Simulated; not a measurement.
According to PBEsol in a plane-wave PAW code, LiBr in the rock salt structure (Fm-3m) relaxes to a = 5.411 Å. Li has 6 nearest neighbours from 2.71 Å (octahedral); Br has 6 nearest neighbours from 2.71 Å (octahedral). Its formation energy from the elements is -1.56 eV/atom, with no fitted shifts.

It is gapped at this level: 4.98 eV (smallest direct gap 4.99 eV). The valence maximum lies on the K–Γ line, 78 % of the way from K and the conduction minimum at Γ. The screened hybrid HSE06 puts the gap at 6.39 eV. Gap from PBEsol with spin–orbit coupling: 4.81 eV. Electrons at the band edge weigh 0.34 mₑ (isotropic). The hole mass is 0.44, 1.6, 9.2 mₑ (principal values).

The bulk modulus is 28.8 GPa. The relaxed-ion elastic constants in GPa are C11 = 52.5, C12 = 17.0, C44 = 19.8. The elastic constants imply a Debye temperature near 278 K. Perturbation theory gives ε∞ = 3.56. Born charges are Li +1.22, Br -1.22 e.

Measured, for comparison: gap (eV) 7.60 [temperature not stated; as given in arXiv:2211.14644] against 4.98 (4.81 with spin–orbit coupling); HSE06 6.39; a (Å) 5.459 [0 K or low temperature; as given in Klaus Doll, Hermann Stoll, Physical review. B, Condensed matter (1998), arXiv:cond-mat/9801031] against 5.411; B₀ (GPa) 26.3 [0 K or low temperature; 4 K; as given in Klaus Doll, Hermann Stoll, Physical review. B, Condensed matter (1998), arXiv:cond-mat/9801031] against 28.8. The calculation is for a static lattice.

The cell was relaxed with PBEsol under the symmetry of its start. The references are the lowest solids computed at this level, not always the standard phases. Spin–orbit coupling is left out wherever it is not named.

Potentials: the later of the program's two PAW sets.
